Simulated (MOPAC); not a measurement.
Job for MOPAC: AM1 on AlH3 (SMILES [AlH3]), a point of a bond scan (R = 2.370 Å).

```
AM1 1SCF PRECISE CHARGE=0 THREADS=1
AlH3

Al     0.00000000 1     0.00000000 1    -0.00000000 1
H      2.36002278 1    -0.21922635 1    -0.00236438 1
H     -0.91324451 1    -1.28948502 1     0.00099481 1
H     -0.66010401 1     1.43563592 1     0.00058143 1
```

Output:

```
*******************************************************************************
 **                                                                           **
 **                              MOPAC v23.2.5                                **
 **                                                                           **
 *******************************************************************************
 ** MOPAC's Digital Object Identifier: https://doi.org/10.5281/zenodo.6511958 **
 **                                                                           **
 ** Please cite the open-source release paper for use of this MOPAC version:  **
 ** J. E. Moussa and J. J. P. Stewart (2026)                                  **
 ** MOPAC: An open-source semiempirical molecular orbital program             **
 ** J. Open Source Softw., 11(119), 8025, https://doi.org/10.21105/joss.08025 **
 *******************************************************************************

                              AM1 CALCULATION RESULTS

 *******************************************************************************
 *  AM1        - The AM1 Hamiltonian to be used
 *
 *
 *
 *                 CHARGE ON SYSTEM = 0
 *
 *
 *
 *  PRECISE    - TIGHTER CRITERIA TO BE USED
 *  1SCF       - DO 1 SCF AND THEN STOP
 *  THREADS=1  - MULTI-THREADING NOT USED
 *  T=         - A TIME OF 172800.0 SECONDS REQUESTED
 *  DUMP=N     - RESTART FILE WRITTEN EVERY 7200.0 SECONDS REQUESTED
 *******************************************************************************
AM1 1SCF PRECISE CHARGE=0 THREADS=1
 AlH3

   ATOM   CHEMICAL          X               Y               Z
  NUMBER   SYMBOL      (ANGSTROMS)     (ANGSTROMS)     (ANGSTROMS)

     1      Al          0.00000000  *   0.00000000  *  -0.00000000  *
     2       H          2.36002278  *  -0.21922635  *  -0.00236438  *
     3       H         -0.91324451  *  -1.28948502  *   0.00099481  *
     4       H         -0.66010401  *   1.43563592  *   0.00058143  *



          CARTESIAN COORDINATES

    NO.       ATOM           X           Y           Z

     1        Al          0.0000      0.0000     -0.0000
     2         H          2.3600     -0.2192     -0.0024
     3         H         -0.9132     -1.2895      0.0010
     4         H         -0.6601      1.4356      0.0006

  H: (AM1): M.J.S. DEWAR ET AL, J. AM. CHEM. SOC. 107 3902-3909 (1985)
 Al: (AM1): M. J. S. Dewar, A. J. Holder, Organometallics, 9, 508-511 (1990).

           Empirical Formula: H3 Al  =     4 atoms



      MOLECULAR POINT GROUP   :   C2v


      RHF CALCULATION, NO. OF DOUBLY OCCUPIED LEVELS = 3


 -------------------------------------------------------------------------------
 AM1 1SCF PRECISE CHARGE=0 THREADS=1
 AlH3



     1SCF WAS SPECIFIED, SO BFGS WAS NOT USED
     SCF FIELD WAS ACHIEVED


                              AM1 CALCULATION
                                                       MOPAC v23.2.5 Linux




          FINAL HEAT OF FORMATION =         86.70175 KCAL/MOL =     362.76011 KJ/MOL


          COSMO AREA              =         81.34 SQUARE ANGSTROMS
          COSMO VOLUME            =         65.58 CUBIC ANGSTROMS

          IONIZATION POTENTIAL    =          9.125190 EV
          HOMO LUMO ENERGIES (EV) =         -9.125 -1.226
          NO. OF FILLED LEVELS    =          3
          MOLECULAR WEIGHT        =         30.0052         POINT GROUP:  C2v

          MOLECULAR DIMENSIONS (Angstroms)

            Atom       Atom       Distance
            H     3    H     2     3.44380
            H     4    H     2     2.51151
           Al     1    H     4     0.00000


          SCF CALCULATIONS        =          1





   ATOM   CHEMICAL          X               Y               Z
  NUMBER   SYMBOL      (ANGSTROMS)     (ANGSTROMS)     (ANGSTROMS)

     1      Al          0.00000000  *   0.00000000  *  -0.00000000  *
     2       H          2.36002278  *  -0.21922635  *  -0.00236438  *
     3       H         -0.91324451  *  -1.28948502  *   0.00099481  *
     4       H         -0.66010401  *   1.43563592  *   0.00058143  *

                             CARTESIAN COORDINATES

   1   Al        0.000000000     0.000000000    -0.000000000
   2    H        2.360022780    -0.219226350    -0.002364380
   3    H       -0.913244510    -1.289485020     0.000994810
   4    H       -0.660104010     1.435635920     0.000581430


           Empirical Formula: H3 Al  =     4 atoms



      MOLECULAR POINT GROUP   :   C2v


                  EIGENVALUES
 -13.97870 -11.05920  -9.12519  -1.22556  -0.34088   1.90284   2.54889


              NET ATOMIC CHARGES AND DIPOLE CONTRIBUTIONS

  ATOM NO.   TYPE          CHARGE      No. of ELECS.   s-Pop       p-Pop
    1         Al           0.151546        2.8485     1.24717     1.60128
    2          H          -0.032146        1.0321     1.03215
    3          H          -0.059700        1.0597     1.05970
    4          H          -0.059700        1.0597     1.05970
 DIPOLE           X         Y         Z       TOTAL
 POINT-CHG.     0.087    -0.008    -0.000     0.087
 HYBRID        -0.346     0.032     0.000     0.347
 SUM           -0.259     0.024     0.000     0.260


          ATOMIC ORBITAL ELECTRON POPULATIONS

     Atom    s        px        py        pz
    1 Al   1.24717   0.78710   0.81418   0.00000
    2  H   1.03215
    3  H   1.05970
    4  H   1.05970

 **********************
 *                    *
 * JOB ENDED NORMALLY *
 *                    *
 **********************




 == MOPAC DONE ==
```

The run finished.

Cost: very roughly 0.03 core-seconds.
